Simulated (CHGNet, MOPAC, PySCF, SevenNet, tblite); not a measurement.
# Zinc-blende AlAs, lattice parameter a

Reference value: 5.649 Å (measured, static lattice: zero-point anharmonic expansion removed; as tabulated in Mejia-Rodriguez and Trickey (2018), arXiv:1807.09216).

| level (code) | value (Å) |
|---|---|
| GFN1-xTB (tblite) | ___ |
| PM7 semi-empirical Hartree-Fock (MOPAC) (MOPAC) | ___ |
| CHGNet 0.3.0 (CHGNet) | 5.734 |
| SevenNet-0 (SevenNet) | 5.728 |
| PBE (PySCF) | 5.737 ± 0.02 |
| Hartree–Fock (PySCF) | 5.718 ± 0.02 |
| MP2 (PySCF) | 5.620 ± 0.02 |

### Question
Complete the blanks.

### Answer

- GFN1-xTB (tblite), value (Å): 5.580
- PM7 semi-empirical Hartree-Fock (MOPAC) (MOPAC), value (Å): 5.643

Errors against the reference: GFN1-xTB -1.22 %, PM7 semi-empirical Hartree-Fock (MOPAC) -0.11 %, CHGNet 0.3.0 +1.50 %, SevenNet-0 +1.40 %, PBE +1.56 %, Hartree–Fock +1.22 %, MP2 -0.51 %.

Closest of these to the reference: PM7 semi-empirical Hartree-Fock (MOPAC) (-0.11 %). That closeness may be partly luck, since PM7's supercell of 54 atoms is not converged so finely: at the same lattice parameter, one of 32 atoms gives a pressure of 1.4 GPa instead of about zero. PBE (+1.56 %), CHGNet 0.3.0 (+1.50 %) and SevenNet-0 (+1.40 %) have the largest printed errors, but the bars of PBE and Hartree–Fock (+1.22 %) are too wide to rank these four.

A ± on a computed value is a rough bar: the spread of its extrapolation, a floor set from checks against published values, or a statistical error. GFN1-xTB, PM7 semi-empirical Hartree-Fock (MOPAC): the method was fitted mainly to molecules. GFN1-xTB, PM7 semi-empirical Hartree-Fock (MOPAC): the run uses a supercell at the zone centre in place of a k mesh.

Machine-learned potentials (CHGNet 0.3.0, SevenNet-0) are trained on DFT data, which may include these solids.

Differences are worked out from the printed values.
